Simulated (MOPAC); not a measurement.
Job for MOPAC: PM3 on CHN (SMILES C#N).

```
PM3 1SCF PRECISE CHARGE=0 THREADS=1
CHN

C     -0.26562231 1    -0.19289123 1     3.32684580 1
N     -0.29742533 1     0.20144683 1     4.40307887 1
H     -0.23519837 1    -0.54737093 1     2.31566867 1
```

Output:

```
*******************************************************************************
 **                                                                           **
 **                              MOPAC v23.2.5                                **
 **                                                                           **
 *******************************************************************************
 ** MOPAC's Digital Object Identifier: https://doi.org/10.5281/zenodo.6511958 **
 **                                                                           **
 ** Please cite the open-source release paper for use of this MOPAC version:  **
 ** J. E. Moussa and J. J. P. Stewart (2026)                                  **
 ** MOPAC: An open-source semiempirical molecular orbital program             **
 ** J. Open Source Softw., 11(119), 8025, https://doi.org/10.21105/joss.08025 **
 *******************************************************************************

                              PM3 CALCULATION RESULTS

 *******************************************************************************
 *  PM3        - The PM3 Hamiltonian to be used
 *
 *
 *
 *                 CHARGE ON SYSTEM = 0
 *
 *
 *
 *  PRECISE    - TIGHTER CRITERIA TO BE USED
 *  1SCF       - DO 1 SCF AND THEN STOP
 *  THREADS=1  - MULTI-THREADING NOT USED
 *  T=         - A TIME OF 172800.0 SECONDS REQUESTED
 *  DUMP=N     - RESTART FILE WRITTEN EVERY 7200.0 SECONDS REQUESTED
 *******************************************************************************
PM3 1SCF PRECISE CHARGE=0 THREADS=1
 CHN

   ATOM   CHEMICAL          X               Y               Z
  NUMBER   SYMBOL      (ANGSTROMS)     (ANGSTROMS)     (ANGSTROMS)

     1       C         -0.26562231  *  -0.19289123  *   3.32684580  *
     2       N         -0.29742533  *   0.20144683  *   4.40307887  *
     3       H         -0.23519837  *  -0.54737093  *   2.31566867  *



          CARTESIAN COORDINATES

    NO.       ATOM           X           Y           Z

     1         C         -0.2656     -0.1929      3.3268
     2         N         -0.2974      0.2014      4.4031
     3         H         -0.2352     -0.5474      2.3157

  H: (PM3): J. J. P. STEWART, J. COMP. CHEM. 10, 209 (1989).
  C: (PM3): J. J. P. STEWART, J. COMP. CHEM. 10, 209 (1989).
  N: (PM3): J. J. P. STEWART, J. COMP. CHEM. 10, 209 (1989).

           Empirical Formula: C H N  =     3 atoms



      MOLECULAR POINT GROUP   :   C*v


      RHF CALCULATION, NO. OF DOUBLY OCCUPIED LEVELS = 5


 -------------------------------------------------------------------------------
 PM3 1SCF PRECISE CHARGE=0 THREADS=1
 CHN



     1SCF WAS SPECIFIED, SO BFGS WAS NOT USED
     SCF FIELD WAS ACHIEVED


                              PM3 CALCULATION
                                                       MOPAC v23.2.5 Linux




          FINAL HEAT OF FORMATION =         33.07034 KCAL/MOL =     138.36630 KJ/MOL


          COSMO AREA              =         61.04 SQUARE ANGSTROMS
          COSMO VOLUME            =         43.62 CUBIC ANGSTROMS

          IONIZATION POTENTIAL    =         12.592143 EV
          HOMO LUMO ENERGIES (EV) =        -12.592  1.529
          NO. OF FILLED LEVELS    =          5
          MOLECULAR WEIGHT        =         27.0256         POINT GROUP:  C*v

          MOLECULAR DIMENSIONS (Angstroms)

            Atom       Atom       Distance
            H     3    N     2     2.21853
            N     2    C     1     0.00778
            C     1    N     2     0.00000


          SCF CALCULATIONS        =          1





   ATOM   CHEMICAL          X               Y               Z
  NUMBER   SYMBOL      (ANGSTROMS)     (ANGSTROMS)     (ANGSTROMS)

     1       C         -0.26562231  *  -0.19289123  *   3.32684580  *
     2       N         -0.29742533  *   0.20144683  *   4.40307887  *
     3       H         -0.23519837  *  -0.54737093  *   2.31566867  *

                             CARTESIAN COORDINATES

   1    C       -0.265622310    -0.192891230     3.326845800
   2    N       -0.297425330     0.201446830     4.403078870
   3    H       -0.235198370    -0.547370930     2.315668670


           Empirical Formula: C H N  =     3 atoms



      MOLECULAR POINT GROUP   :   C*v


                  EIGENVALUES
 -31.40709 -19.80592 -13.37819 -13.37816 -12.59214   1.52890   1.53028   2.10250
   6.50688


              NET ATOMIC CHARGES AND DIPOLE CONTRIBUTIONS

  ATOM NO.   TYPE          CHARGE      No. of ELECS.   s-Pop       p-Pop
    1          C          -0.161270        4.1613     1.27923     2.88204
    2          N          -0.065444        5.0654     1.74267     3.32277
    3          H           0.226714        0.7733     0.77329
 DIPOLE           X         Y         Z       TOTAL
 POINT-CHG.     0.043    -0.510    -1.439     1.528
 HYBRID         0.032    -0.395    -1.089     1.159
 SUM            0.075    -0.905    -2.528     2.686


          ATOMIC ORBITAL ELECTRON POPULATIONS

     Atom    s        px        py        pz
    1  C   1.27923   0.95195   0.95491   0.97518
    2  N   1.74267   1.04821   1.06801   1.20655
    3  H   0.77329

 **********************
 *                    *
 * JOB ENDED NORMALLY *
 *                    *
 **********************




 == MOPAC DONE ==
```

The run finished.

Cost: very roughly 0.010 core-seconds.
